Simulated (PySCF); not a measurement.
# A diatomic session: BH

Aim: find the lowest electronic state of BH, scan its bond at several levels of theory, and get bond length, wavenumber and dissociation energy from each curve.

Method: B def2-SVPD, H def2-SVPD, no relativity; program: PySCF 2.14.0.

## Step 1: Set-up

The job is set up so:

```yaml
atoms: B, H
charge: 0
basis: B def2-SVPD, H def2-SVPD
Hamiltonian: no relativity
basis_functions: 28
electrons_treated: 6
masses_in_u: 11.0093, 1.0078
levels: PBE0, PBE, r²SCAN, B2PLYP, TPSS, BHandHLYP, HF, MP2, SCS-MP2, CCSD, CCSD(T)
grid: 80 radial by 434 angular points
occupations: held fixed by the projection of orbital angular momentum
dissociation_limit: B + H, each in its ground configuration
starting_distance_in_angstrom: 1.135
values_of_2S_to_try: 0, 2
```

Launch:

```console
$ OMP_NUM_THREADS=1 python dia.py task.json out
```

Further steps of the session: First curve: PBE0; Higher solutions at PBE0; PBE (GGA); r²SCAN (meta-GGA); B2PLYP; TPSS; BHandHLYP (global hybrid GGA); RHF (mean field); Adding correlation.

What does the calculation give? Wanted: for each run, Re; ωe; De; μ.

The runs gave:

Lowest PBE0 solution found, without spin–orbit coupling: ¹Σ⁺ (singlet), closed shell. State 2 has its PBE0 minimum 0.83 eV higher. State 3 has its PBE0 minimum 1.50 eV higher, as a spin-mixed determinant (⟨S²⟩ = 1.01), so this is no gap between pure states. The other levels ran on the lowest alone.

```csv
level,Re (Å),ωe (cm⁻¹),De (eV),μ (D)
RHF,1.227,2530,2.69,1.83
RHF-MP2,1.235,2470,3.37,n/a
RHF-SCS-MP2,1.236,2463,3.47,n/a
RHF-CCSD,1.242,2399,3.51,n/a
RHF-CCSD(T),1.243,2390,3.53,n/a
PBE,1.262,2262,3.51,1.49
TPSS,1.245,2374,3.66,1.60
r²SCAN,1.250,2328,3.43,1.60
PBE0,1.249,2355,3.49,1.60
BHandHLYP,1.231,2464,3.56,1.69
B2PLYP,1.238,2416,3.55,1.69
measured,1.2324,2366.9,n/a,n/a
```

De is counted to B + H in their ground configurations. A positive dipole means B(−)H(+).

Measured values: Huber and Herzberg, Constants of Diatomic Molecules, 1979.

Differences from the measured constants:

| level | Re (mÅ) | ωe (%) |
| --- | --- | --- |
| RHF | -5 | +6.9 |
| RHF-MP2 | +3 | +4.4 |
| RHF-SCS-MP2 | +3 | +4.0 |
| RHF-CCSD | +10 | +1.4 |
| RHF-CCSD(T) | +11 | +1.0 |
| PBE | +29 | -4.4 |
| TPSS | +13 | +0.3 |
| r²SCAN | +17 | -1.7 |
| PBE0 | +17 | -0.5 |
| BHandHLYP | -2 | +4.1 |
| B2PLYP | +5 | +2.1 |

Judged by the measured constants: best bond length BHandHLYP (-2 mÅ), worst PBE (+29 mÅ); best wavenumber TPSS (+0.3 %), worst RHF (+6.9 %). Hartree–Fock falls on the short and stiff side, its usual fault. PBE has the long and soft bond that GGAs tend to give. In a basis this small the correlated methods are far from their limit, so the ranking is that of method and basis together. Among the levels with a De in the table, it runs from 2.69 eV (RHF) to 3.66 eV (TPSS).

Correlated steps freeze 1 core orbital. B2PLYP dipoles, levels and charges come from its SCF part alone.

**Sources of the measured values.**

From Huber and Herzberg, Constants of Diatomic Molecules, 1979, for the gas: bond length Re 1.2324 Å; harmonic wavenumber ωe 2366.9 cm⁻¹.
